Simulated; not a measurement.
# AlBH (doublet): trial inputs and their diagnosis

4 inputs are run for AlBH (doublet) as typed; the log has to tell whether the result can be used and what must change.

The runs use an electronic-structure code, Gaussian basis; the settings change from run to run.

19 further runs of the same task are left out: 5 that didn't finish, 14 set aside as unsound or not needed. Runs told in other sessions of the task aren't counted.

## (1) The geometry

The geometry is a PBE0/def2-TZVP stationary point (not a proven minimum) of the parent state, kept for this charge and spin.

3 atoms, charge 0, spin multiplicity 2.

Atoms are counted from 1 here; the program's logs count them from 0.

Bond lengths: B1–Al2 1.941 Å, B1–H3 1.185 Å. Angles: Al2–B1–H3 180.0°.

Geometry (Å):

```xyz
3
charge 0, multiplicity 2
B     0.0000    0.0000    0.2519
Al    0.0000    0.0000   -1.6889
H     0.0000    0.0000    1.4370
```

## (2) Attempt 1

Input file in.yaml:

```yaml
crystal:
  periodic: [false, false, false]
  atoms:
    - {symbol: B, position_ang: [0.000000, 0.000000, 0.251900]}
    - {symbol: Al, position_ang: [0.000000, 0.000000, -1.688900]}
    - {symbol: H, position_ang: [0.000000, 0.000000, 1.437000]}
basis:
  gaussian: {orbitals: cc-pVDZ}
magnetization: {spin_polarized: false, initial_magnetization: 1}
correlation: {method: sc_nevpt2, electrons: outside_noble_gas, active_space: {window: {electrons: 3, orbitals: 3}, states: [{multiplicity: 2, irrep: Sigma, weights: [1]}]}}
```

Run with:

```bash
> dft run in.yaml --threads 1 --pin off --events-out ev --progress --plain --max-ram 2393MiB
```

What it wrote:

```text
Functional definition: HF
  name "HF"
  cite "Fock, Z. Phys. 61, 126 (1930) doi:10.1007/BF01340294"
  parent pbe
  exchange = exact_x
  correlation = 0
654 factors; integrals over basis functions are off by at most 1.9e-7 eV
mean field evaluation 1: about -7266.1588 eV, gradient 8.7e0 eV
mean field evaluation 2: about -7266.1756 eV, gradient 8.7e0 eV
mean field evaluation 4: about -7266.8098 eV, gradient 5.5e-1 eV
mean field evaluation 8: about -7266.8146 eV, gradient 2.5e-1 eV
mean field evaluation 16: about -7258.9895 eV, gradient 2.3e1 eV
mean field evaluation 32: about -7262.8146 eV, gradient 6.4e0 eV
mean field evaluation 64: about -7265.8882 eV, gradient 1.8e0 eV
mean field evaluation 96: about -7265.6601 eV, gradient 1.2e-6 eV
mean field -7266.81551159 eV, -267.0505444264 hartree, gradient 1.8e-6 eV, S^2 0.750000; 7 other end points of the search recorded, 0 dependent functions left out
reference -7266.81551159 eV, -267.0505444264 hartree; 10, 9 occupied and 27, 28 virtual orbitals, 654 factors
Error: the irrep Sigma is not accepted for these orbitals, which take A1, B1, B2, A2, or 1 to 4
```

Wall time 0.73 s (1 thread of Arm Neoverse V2, shared host).

What is wrong: The run stopped with an error. The symmetry label isn't among those of the (sub)group in which the program labels its orbitals. Fix: name an irrep that the log lists.

## (3) Attempt 2

Input file in.yaml:

```yaml
crystal:
  periodic: [false, false, false]
  atoms:
    - {symbol: B, position_ang: [0.000000, 0.000000, 0.251900]}
    - {symbol: Al, position_ang: [0.000000, 0.000000, -1.688900]}
    - {symbol: H, position_ang: [0.000000, 0.000000, 1.437000]}
basis:
  gaussian: {orbitals: 6-31G}
magnetization: {spin_polarized: false, initial_magnetization: 1}
hamiltonian: {xc: pbe}
correlation: {active_space: {window: {electrons: 3, orbitals: 3}}}
scf: {lower_state_search: full}
```

The command is unchanged.

What it wrote:

```text
Error: invalid value for `correlation.active_space`: it starts from restricted Hartree–Fock orbitals; set hamiltonian.xc: hf without magnetization.spin_polarized
```

It took 0.03 s on 1 thread of Arm Neoverse V2, shared host.

Diagnosis: The run was refused. An active space is asked on a functional's orbitals. To mend it, start from Hartree-Fock.

## (4) Attempt 3

Input file in.yaml:

```yaml
crystal:
  periodic: [false, false, false]
  atoms:
    - {symbol: B, position_ang: [0.000000, 0.000000, 0.251900]}
    - {symbol: Al, position_ang: [0.000000, 0.000000, -1.688900]}
    - {symbol: H, position_ang: [0.000000, 0.000000, 1.437000]}
basis:
  gaussian: {orbitals: 6-31G, fitting: {mean_field: def2-universal-jkfit}}
magnetization: {spin_polarized: false, initial_magnetization: 1}
correlation: {active_space: {ras: {orbitals: [3, 1, 14], electrons: 27, max_holes: 2, max_particles: 2}, fixed_orbitals: true}}
```

Launched as before.

What it wrote:

```text
Functional definition: HF
  name "HF"
  cite "Fock, Z. Phys. 61, 126 (1930) doi:10.1007/BF01340294"
  parent pbe
  exchange = exact_x
  correlation = 0
221 factors; integrals over basis functions are off by at most 3.9e-2 eV
mean field evaluation 1: about -7265.1841 eV, gradient 8.1e0 eV
mean field evaluation 2: about -7265.7085 eV, gradient 3.2e0 eV
mean field evaluation 4: about -7265.8085 eV, gradient 3.5e-1 eV
mean field evaluation 8: about -7258.1135 eV, gradient 2.3e1 eV
mean field evaluation 16: about -7260.3089 eV, gradient 5.4e0 eV
mean field evaluation 32: about -7264.7261 eV, gradient 7.3e-1 eV
mean field -7265.81016971 eV, -267.0135987940 hartree, gradient 2.4e-6 eV, S^2 0.750000; 7 other end points of the search recorded, 0 dependent functions left out
reference -7265.81016971 eV, -267.0135987940 hartree; 10, 9 occupied and 14, 15 virtual orbitals, 221 factors
Error: 27 electrons in 18 orbitals form no window around the highest filled level of the reference
```

It took 0.24 s on 1 thread of Arm Neoverse V2, shared host.

Diagnosis: The run stopped with an error. The electron count of the restricted space is wrong. Cure: count the correlated electrons again.

## (5) Attempt 4

Input file in.yaml:

```yaml
crystal:
  periodic: [false, false, false]
  atoms:
    - {symbol: B, position_ang: [0.000000, 0.000000, 0.251900]}
    - {symbol: Al, position_ang: [0.000000, 0.000000, -1.688900]}
    - {symbol: H, position_ang: [0.000000, 0.000000, 1.437000]}
basis:
  gaussian: {orbitals: aug-cc-pVTZ}
magnetization: {spin_polarized: false, initial_magnetization: 1}
correlation: {method: ccsdtq, electrons: all}
scf: {lower_state_search: full}
```

The command is unchanged.

What it wrote:

```text
Functional definition: HF
  name "HF"
  cite "Fock, Z. Phys. 61, 126 (1930) doi:10.1007/BF01340294"
  parent pbe
  exchange = exact_x
  correlation = 0
1291 factors; integrals over basis functions are off by at most 2.2e-7 eV
mean field evaluation 1: about -7266.4088 eV, gradient 1.0e1 eV
mean field evaluation 2: about -7266.4115 eV, gradient 1.0e1 eV
mean field evaluation 4: about -7267.1672 eV, gradient 8.3e-1 eV
mean field evaluation 8: about -7267.1750 eV, gradient 1.6e-3 eV
mean field evaluation 16: about -7258.9836 eV, gradient 2.3e1 eV
mean field evaluation 32: about -7266.0256 eV, gradient 3.3e-6 eV
mean field evaluation 64: about -7266.5968 eV, gradient 9.9e0 eV
mean field evaluation 96: about -7266.0256 eV, gradient 6.0e-4 eV
mean field evaluation 128: about -7267.1715 eV, gradient 2.1e-1 eV
mean field evaluation 160: about -7267.1700 eV, gradient 3.6e-1 eV
mean field evaluation 192: about -7263.5488 eV, gradient 4.4e-2 eV
mean field evaluation 224: about -7267.1750 eV, gradient 3.3e-4 eV
mean field evaluation 256: about -7263.3806 eV, gradient 3.0e0 eV
mean field evaluation 288: about -7263.5489 eV, gradient 2.5e-4 eV
mean field evaluation 320: about -7266.0255 eV, gradient 4.6e-2 eV
mean field evaluation 352: about -7267.1750 eV, gradient 1.1e-2 eV
mean field evaluation 384: about -7260.4455 eV, gradient 3.9e-4 eV
mean field evaluation 416: about -7263.4338 eV, gradient 2.0e0 eV
mean field -7267.17500296 eV, -267.0637554905 hartree, gradient 7.7e-6 eV, S^2 0.750000; 16 other end points of the search recorded, 0 dependent functions left out
mean field evaluation 448: about -7267.3587 eV, gradient 6.1e-1 eV
mean field evaluation 480: about -7267.2648 eV, gradient 1.1e-6 eV
mean field evaluation 512: about -7267.2639 eV, gradient 1.5e-1 eV
mean field evaluation 544: about -7266.6850 eV, gradient 4.2e0 eV
mean field evaluation 576: about -7267.3569 eV, gradient 6.0e-1 eV
mean field evaluation 608: about -7266.9555 eV, gradient 1.5e0 eV
mean field evaluation 640: about -7267.2648 eV, gradient 6.7e-3 eV
mean field evaluation 672: about -7266.6773 eV, gradient 4.7e0 eV
determinant -7267.17500296 eV, -267.0637554905 hartree, with singles and doubles -7273.90926170 eV, -267.3112349347 hartree
determinant -7266.02558345 eV, -267.0215151026 hartree, with singles and doubles -7272.90410822 eV, -267.2742962255 hartree
determinant -7263.54890161 eV, -266.9304987239 hartree, with singles and doubles -7271.26434796 eV, -267.2140361475 hartree
unrestricted determinant -7267.52929174 eV, -267.0767753630 hartree, S^2 1.4755
reference -7267.17500296 eV, -267.0637554905 hartree; 10, 9 occupied and 109, 110 virtual orbitals, 1291 factors
Error: with its amplitudes the run needs 2137.73 GiB of memory by its plan, which may be too low or too high, and 2.33 GiB are given
refused for memory
```

Run time: 36 s. Hardware: 1 thread of Arm Neoverse V2, shared host; peak memory 0.3 GiB.

**Diagnosis.** The run was refused for memory. The method is too large for the memory allowed. Fix: freeze cores, shrink the basis or take a lower level.

## (6) How the runs ended

```tsv
attempt	level	ended	cause	time
1	NEVPT2(3,3)/cc-pVDZ	stopped by an error	the symmetry label isn't among those of the (sub)group in which the program labels its orbitals	0.73 s
2	CASSCF(3,3)/6-31G	refused	an active space is asked on a functional's orbitals	0.03 s
3	CISD/6-31G	stopped by an error	the electron count of the restricted space is wrong	0.24 s
4	CCSDTQ on ROHF/aug-cc-pVTZ	out of memory	the method is too large for the memory allowed	36 s
```

2 stopped by an error, 1 refused, 1 out of memory.
